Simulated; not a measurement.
# BH₃Cl (doublet): the correlation ladder at distance Cl1–H2 along a hydrogen transfer = 1.503 Å, cc-pVDZ, part 2 of 2

Gaussian basis; cc-pVDZ, core rule «outside noble gas», up to 6 orbitals frozen.

### Step 7. CCSDT(Q) on ROHF

in.yaml reads:

```yaml
crystal:
  periodic: [false, false, false]
  atoms:
    - {symbol: Cl, position_ang: [-0.770613, 0.000000, 0.000000]}
    - {symbol: H, position_ang: [0.732387, 0.000000, 0.000000]}
    - {symbol: B, position_ang: [1.992387, 0.000000, 0.000000]}
    - {symbol: H, position_ang: [2.501460, 0.000000, 1.077008]}
    - {symbol: H, position_ang: [2.501460, 0.000000, -1.077008]}
basis:
  gaussian: {orbitals: cc-pVDZ}
magnetization: {spin_polarized: false, initial_magnetization: 1}
correlation: {method: ccsdt_q, electrons: outside_noble_gas}
```

Run with:

```bash
$ dft run in.yaml --threads 1 --pin off --events-out ev --progress --plain --max-ram 2393MiB
```

What it wrote, cut to the lines that bear on the results:

```text
Functional definition: HF
  name "HF"
  cite "Fock, Z. Phys. 61, 126 (1930) doi:10.1007/BF01340294"
  parent pbe
[...]
871 factors; integrals over basis functions are off by at most 2.5e-7 eV
[...]
mean field -13219.89426156 eV, -485.8221533463 hartree, gradient 2.4e-6 eV, S^2 0.750000; 3 other end points of the search recorded, 0 dependent functions left out
[...]
determinant -13219.89426156 eV, -485.8221533463 hartree, with singles and doubles -13227.15163807 eV, -486.0888570136 hartree
determinant -13217.58178656 eV, -485.7371714574 hartree, with singles and doubles -13224.68560725 eV, -485.9982320527 hartree
determinant -13217.53935046 eV, -485.7356119595 hartree, with singles and doubles -13224.64091883 eV, -485.9965897833 hartree
determinant -13217.02772722 eV, -485.7168101522 hartree, with singles and doubles -13224.68759207 eV, -485.9983049934 hartree
6 core orbitals not correlated: weight in the atoms' cores, before any rotation towards them, 1.000 or more for the frozen orbitals, at most 0.000 for the correlated occupied ones
reference -13219.89426156 eV, -485.8221533463 hartree; 7, 6 occupied and 34, 35 virtual orbitals, 871 factors
second order -6.19930806 eV of doubles, -0.11882237 eV of singles
cycle   1  -7.02529825 eV  change   -7.0e-1 eV  update   6.3e-2
[...]
cycle  16  -7.41018430 eV  change   -3.0e-7 eV  update   1.3e-6
perturbative correction -0.00987760 eV, -0.0003629951 hartree
Total energy: -13227.31432347 eV, -486.0948355917 hartree
```

Wall time 55 s (1 thread of Arm Neoverse V1, shared host); peak memory 0.69 GiB.

From the report: correlation -7.4201 eV; T1 0.016; largest double amplitude 0.05.

### Step 8. CCSDT(Q) on UHF

Changes to in.yaml since step 7:

```diff
@@ -10,3 +10,3 @@
   gaussian: {orbitals: cc-pVDZ}
-magnetization: {spin_polarized: false, initial_magnetization: 1}
+magnetization: {spin_polarized: true, initial_magnetization: 1}
 correlation: {method: ccsdt_q, electrons: outside_noble_gas}
```

Launched as before.

What it wrote, cut to the lines that bear on the results:

```text
Functional definition: HF
  name "HF"
  cite "Fock, Z. Phys. 61, 126 (1930) doi:10.1007/BF01340294"
  parent pbe
[...]
871 factors; integrals over basis functions are off by at most 2.5e-7 eV
[...]
mean field -13220.10212340 eV, -485.8297921279 hartree, gradient 2.1e-6 eV, S^2 0.770077; 3 other end points of the search recorded, 0 dependent functions left out
determinant -13220.10212340 eV, -485.8297921279 hartree, with singles and doubles -13227.15696495 eV, -486.0890527730 hartree
determinant -13217.69510696 eV, -485.7413359053 hartree, with singles and doubles -13224.68841504 eV, -485.9983352368 hartree
determinant -13217.65220641 eV, -485.7397593390 hartree, with singles and doubles -13224.64373527 eV, -485.9966932859 hartree
determinant -13217.14259320 eV, -485.7210313993 hartree, with singles and doubles -13224.68929831 eV, -485.9983676965 hartree
6 core orbitals not correlated: weight in the atoms' cores, before any rotation towards them, 1.000 or more for the frozen orbitals, at most 0.000 for the correlated occupied ones
reference -13220.10212340 eV, -485.8297921279 hartree; 7, 6 occupied and 34, 35 virtual orbitals, 871 factors
second order -6.04610509 eV of doubles, -0.00000000 eV of singles
cycle   1  -6.79752362 eV  change   -7.5e-1 eV  update   6.5e-2
[...]
cycle  16  -7.20289517 eV  change   -8.6e-8 eV  update   1.2e-6
perturbative correction -0.00967395 eV, -0.0003555113 hartree
Total energy: -13227.31469252 eV, -486.0948491543 hartree
```

Run time: 45 s. Hardware: 1 thread of Arm Neoverse V1, shared host; peak memory 0.54 GiB.

From the report: ⟨S²⟩ of the determinant 0.770 (pure doublet: 0.75); correlation -7.2126 eV; T1 0.012; largest double amplitude 0.05.

### Step 9. CASSCF and MRCISD+Q, 3 electrons in 3 orbitals

Changes to in.yaml since step 8:

```diff
@@ -10,3 +10,3 @@
   gaussian: {orbitals: cc-pVDZ}
-magnetization: {spin_polarized: true, initial_magnetization: 1}
-correlation: {method: ccsdt_q, electrons: outside_noble_gas}
+magnetization: {spin_polarized: false, initial_magnetization: 1}
+correlation: {method: fic_mrcisd_q, electrons: outside_noble_gas, active_space: {window: {electrons: 3, orbitals: 3}}}
```

Launched as before.

What it wrote, cut to the lines that bear on the results:

```text
Functional definition: HF
  name "HF"
  cite "Fock, Z. Phys. 61, 126 (1930) doi:10.1007/BF01340294"
  parent pbe
[...]
455 factors; integrals over basis functions are off by at most 1.3e-3 eV
[...]
mean field -13219.89424325 eV, -485.8221526731 hartree, gradient 1.9e-6 eV, S^2 0.750000; 0 other end points of the search recorded, 0 dependent functions left out
reference -13219.89424325 eV, -485.8221526731 hartree; 13, 12 occupied and 34, 35 virtual orbitals, 455 factors
state -13220.37849619 eV, -485.8399486407 hartree
contracted CI cycle   1: correlation 0.00000000 eV, 0.0000000000 hartree, residual 2.14e1 eV
contracted CI cycle   2: correlation -6.14244992 eV, -0.2257308712 hartree, residual 3.00e0 eV
contracted CI cycle   3: correlation -6.27802846 eV, -0.2307132905 hartree, residual 6.79e-1 eV
contracted CI cycle   4: correlation -6.28508727 eV, -0.2309726970 hartree, residual 1.66e-1 eV
contracted CI cycle   5: correlation -6.28559591 eV, -0.2309913893 hartree, residual 5.33e-2 eV
contracted CI cycle   6: correlation -6.28565065 eV, -0.2309934008 hartree, residual 1.75e-2 eV
contracted CI cycle   7: correlation -6.28565660 eV, -0.2309936195 hartree, residual 5.61e-3 eV
contracted CI cycle   8: correlation -6.28565716 eV, -0.2309936402 hartree, residual 1.73e-3 eV
contracted CI cycle   9: correlation -6.28565722 eV, -0.2309936422 hartree, residual 5.69e-4 eV
state -13220.37849619 eV, -485.8399486407 hartree; corrected -13227.26889137 eV, -486.0931659931 hartree
Total energy: -13227.26889137 eV, -486.0931659931 hartree
```

Run time: 1.2 s. Hardware: 1 thread of Arm Neoverse V1, shared host.

From the report: 9 determinants; active occupations 1.98, 1.00, 0.02.

### Step 10. CASSCF and NEVPT2, 3 electrons in 3 orbitals

Changes to in.yaml since step 9:

```diff
@@ -11,2 +11,2 @@
 magnetization: {spin_polarized: false, initial_magnetization: 1}
-correlation: {method: fic_mrcisd_q, electrons: outside_noble_gas, active_space: {window: {electrons: 3, orbitals: 3}}}
+correlation: {method: sc_nevpt2, electrons: outside_noble_gas, active_space: {window: {electrons: 3, orbitals: 3}}}
```

Launched as before.

What it wrote:

```text
Functional definition: HF
  name "HF"
  cite "Fock, Z. Phys. 61, 126 (1930) doi:10.1007/BF01340294"
  parent pbe
  exchange = exact_x
  correlation = 0
455 factors; integrals over basis functions are off by at most 1.3e-3 eV
mean field evaluation 1: about -13218.6680 eV, gradient 1.4e1 eV
mean field evaluation 2: about -13218.6912 eV, gradient 1.4e1 eV
mean field evaluation 4: about -13219.8572 eV, gradient 1.5e0 eV
mean field evaluation 8: about -13219.8911 eV, gradient 3.3e-1 eV
mean field evaluation 16: about -13219.8942 eV, gradient 1.9e-6 eV
mean field -13219.89424325 eV, -485.8221526731 hartree, gradient 1.9e-6 eV, S^2 0.750000; 0 other end points of the search recorded, 0 dependent functions left out
reference -13219.89424325 eV, -485.8221526731 hartree; 13, 12 occupied and 34, 35 virtual orbitals, 455 factors
state -13220.37849619 eV, -485.8399486407 hartree
state -13220.37849619 eV, -485.8399486407 hartree; corrected -13226.16999346 eV, -486.0527822395 hartree
Total energy: -13226.16999346 eV, -486.0527822395 hartree
```

Run time: 0.93 s. Hardware: 1 thread of Arm Neoverse V1, shared host.

From the report: 9 determinants; active occupations 1.98, 1.00, 0.02.

### Step 11. All levels against the top one

The yardstick is UCCSDT(Q), where the cluster series has nearly closed. Rows without a time come out of other runs: HF, MP2 and CCSD of CCSD(T), CCSDT of CCSDT(Q), CASSCF and MRCISD of the multireference runs. The times of RCCSD(T), UCCSD(T) include forces.

Differences are taken before rounding.

```
       method  energy from the lowest RHF (meV)  from UCCSDT(Q) (meV)    time
          RHF                               0.0               +7420.4        
          UHF                            -207.9               +7212.6        
         RMP2                           -6318.1               +1102.4        
         UMP2                           -6253.9               +1166.5        
         CISD                           -6696.8                +723.6   3.5 s
        RCCSD                           -7257.2                +163.2        
        UCCSD                           -7262.8                +157.6        
     RCCSD(T)                           -7390.2                 +30.3   6.5 s
     UCCSD(T)                           -7389.7                 +30.7     7 s
      BCCD(T)                           -7389.9                 +30.6   3.4 s
       RCCSDT                           -7410.2                 +10.2        
       UCCSDT                           -7410.8                  +9.7        
    RCCSDT(Q)                           -7420.1                  +0.4    55 s
    UCCSDT(Q)                           -7420.4                     0    45 s
  CASSCF pair                            -484.3               +6936.2        
  NEVPT2 pair                           -6275.8               +1144.7  0.93 s
  MRCISD pair                           -6769.9                +650.5        
MRCISD+Q pair                           -7374.6                 +45.8   1.2 s
```

Among the levels timed on like hardware and quicker than the yardstick, those that no quicker one beats, quickest first: NEVPT2 pair (0.93 s, +1144.7 meV); MRCISD+Q pair (1.2 s, +45.8 meV); BCCD(T) (3.4 s, +30.6 meV); RCCSD(T) (6.5 s, +30.3 meV).

### Step 12. Summary of results

The summary covers parts 1 to 2.

```
                         quantity                                                   value
   UCCSDT(Q) below the RHF energy                                              -7.4204 eV
              RMP2 from UCCSDT(Q)                                             +1102.4 meV
              UMP2 from UCCSDT(Q)                                             +1166.5 meV
             RCCSD from UCCSDT(Q)                                              +163.2 meV
          RCCSD(T) from UCCSDT(Q)                                               +30.3 meV
          UCCSD(T) from UCCSDT(Q)                                               +30.7 meV
         RCCSDT(Q) from UCCSDT(Q)                                                +0.4 meV
       NEVPT2 pair from UCCSDT(Q)                                             +1144.7 meV
     MRCISD+Q pair from UCCSDT(Q)                                               +45.8 meV
levels within 1 kcal/mol (43 meV)  RCCSD(T), UCCSD(T), BCCD(T), RCCSDT, UCCSDT, RCCSDT(Q)
                    T1 diagnostic                                                   0.015
```

RCCSD(T) lands +30.3 meV from the yardstick (0.4 % of the correlation energy). Of the multireference levels listed MRCISD+Q pair comes nearest in total energy (+45.8 meV), which doesn't show that its space is the better one. These misses are within one basis, not against nature; the frozen cores of restricted and unrestricted runs differ, which can shift their rows.

RCCSD(T) reaches 30.3 meV from the reference in 6.5 s, where UCCSDT(Q) took 45 s; the quickest level in the cost chart, NEVPT2 pair, takes 0.93 s and misses by 1144.7 meV.
